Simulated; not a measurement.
## Band gap of pyrite PtSb₂: levels of theory against measurement

Reference value: 0.11 eV (measured, low temperature, zero-point motion not removed; as tabulated in Saeed et al. (2013), arXiv:1402.4256).

What do LDA+SOC, PBE+SOC, PBEsol+SOC and r²SCAN+SOC give, and how far is each from the reference?


```json
[
 {"level (code)": "LDA+SOC", "value (eV)": "0.00", "difference (eV)": "-0.11"},
 {"level (code)": "PBE+SOC", "value (eV)": "0.00", "difference (eV)": "-0.11"},
 {"level (code)": "PBEsol+SOC", "value (eV)": "0.00", "difference (eV)": "-0.11"},
 {"level (code)": "r²SCAN+SOC", "value (eV)": "0.05 (indirect)", "difference (eV)": "-0.06"}
]
```

The reference is too small against the doubts on it for a ranking. No gap at all, against the measurement: LDA+SOC, PBE+SOC, PBEsol+SOC.

Semilocal Kohn–Sham gaps run low as a rule, and all computed gaps are for a static lattice, while measured ones hold electron–phonon shifts unless said otherwise. A gap of zero means that the bands touch or overlap; how far they overlap is not shown.  Values are at the measured cell (atoms relaxed with PBEsol). The cutoff is higher for r²SCAN than for the other levels. The program's density-functional and Hartree–Fock values are scalar-relativistic unless marked +SOC, with PAW data made under PBE.

Differences are worked out from the printed values.

The program is a first-principles code.
